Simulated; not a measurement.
# AlBH₂+ (quartet): inputs that go wrong

2 inputs are run for AlBH₂+ (quartet) as typed; the log has to tell whether the result can be used and what must change.

Computed with an electronic-structure code, Gaussian basis. Level: the settings change from run to run.

## (1) The system

The geometry is a PBE0/def2-TZVP stationary point (not a proven minimum) of the parent state, kept for this charge and spin.

4 atoms, charge 1, spin multiplicity 4.

Atoms are counted from 1 here; the program's logs count them from 0.

Bond lengths: B1–Al2 2.079 Å, Al2–H3 1.585 Å, Al2–H4 1.585 Å. Angles: B1–Al2–H3 117.0°, B1–Al2–H4 117.0°, H3–Al2–H4 125.9°.

## (2) Attempt 1

Contents of in.yaml:

```yaml
crystal:
  periodic: [false, false, false]
  atoms:
    - {symbol: B, position_ang: [0.000000, 0.000000, 1.551119]}
    - {symbol: Al, position_ang: [0.000000, 0.000000, -0.528209]}
    - {symbol: H, position_ang: [0.000000, -1.411327, -1.248716]}
    - {symbol: H, position_ang: [0.000000, 1.411327, -1.248716]}
basis:
  gaussian: {orbitals: STO-3G}
total_charge: 1
magnetization: {spin_polarized: false, initial_magnetization: 4}
hamiltonian: {pseudopotentials: {relativity: none}}
correlation: {method: ccsdtq, electrons: outside_noble_gas}
scf: {lower_state_search: off}
```

The run is started by

```sh
> dft run in.yaml --threads 1 --pin off --events-out ev --progress --plain --max-ram 2393MiB
```

Output:

```text
Error: a molecule whose nuclei and cores have a total charge of 20 cannot have a net charge of 1 together with 4 unpaired electrons
```

Wall time 0.03 s (1 thread of Intel Xeon Platinum 8488C, shared host).

**Diagnosis.** The run was refused. The number of unpaired electrons doesn't fit the electron count. Cure: make charge and initial_magnetization agree.

## (3) Attempt 2

Contents of in.yaml:

```yaml
crystal:
  periodic: [false, false, false]
  atoms:
    - {symbol: B, position_ang: [0.000000, 0.000000, 1.551119]}
    - {symbol: Al, position_ang: [0.000000, 0.000000, -0.528209]}
    - {symbol: H, position_ang: [0.000000, -1.411327, -1.248716]}
    - {symbol: H, position_ang: [0.000000, 1.411327, -1.248716]}
basis:
  gaussian: {orbitals: 6-31G}
total_charge: 1
magnetization: {spin_polarized: false, initial_magnetization: 3}
correlation: {active_space: {window: {electrons: 5, orbitals: 5}, states: [{multiplicity: 4, irrep: E1u, weights: [1]}]}}
```

Same command.

Output:

```text
Functional definition: HF
  name "HF"
  cite "Fock, Z. Phys. 61, 126 (1930) doi:10.1007/BF01340294"
  parent pbe
  exchange = exact_x
  correlation = 0
573 factors; integrals over basis functions are off by at most 1.6e-7 eV
mean field evaluation 1: about -7268.8901 eV, gradient 7.6e0 eV
mean field evaluation 2: about -7268.9003 eV, gradient 7.6e0 eV
mean field evaluation 4: about -7269.8298 eV, gradient 1.8e0 eV
mean field evaluation 8: about -7269.9429 eV, gradient 2.5e-1 eV
mean field evaluation 16: about -7269.9455 eV, gradient 7.6e-4 eV
mean field evaluation 32: about -7270.2697 eV, gradient 2.4e-6 eV
mean field evaluation 64: about -7269.4816 eV, gradient 1.1e-5 eV
mean field evaluation 96: about -7269.4894 eV, gradient 1.4e-2 eV
mean field evaluation 128: about -7269.9425 eV, gradient 2.2e-1 eV
mean field evaluation 160: about -7269.9051 eV, gradient 2.5e-1 eV
mean field evaluation 192: about -7269.8953 eV, gradient 8.9e-1 eV
mean field -7270.26969218 eV, -267.1774832217 hartree, gradient 7.7e-6 eV, S^2 3.750000; 20 other end points of the search recorded, 0 dependent functions left out
reference -7270.18630046 eV, -267.1744186325 hartree; 11, 8 occupied and 15, 18 virtual orbitals, 573 factors
Error: the irrep E1u is not accepted for these orbitals, which take A1, B1, B2, A2, or 1 to 4
```

Run time: 0.81 s. Hardware: 1 thread of Intel Xeon Platinum 8488C, shared host.

What is wrong: The run stopped with an error. The symmetry label isn't in the molecule's group. To mend it, name an irrep that the log lists.

## (4) How the runs ended

```
attempt                  level                ended                                                            cause    time
      1  CCSDTQ on ROHF/STO-3G              refused  the number of unpaired electrons doesn't fit the electron count  0.03 s
      2      CASSCF(5,5)/6-31G  stopped by an error                 the symmetry label isn't in the molecule's group  0.81 s
```

1 refused, 1 stopped by an error.
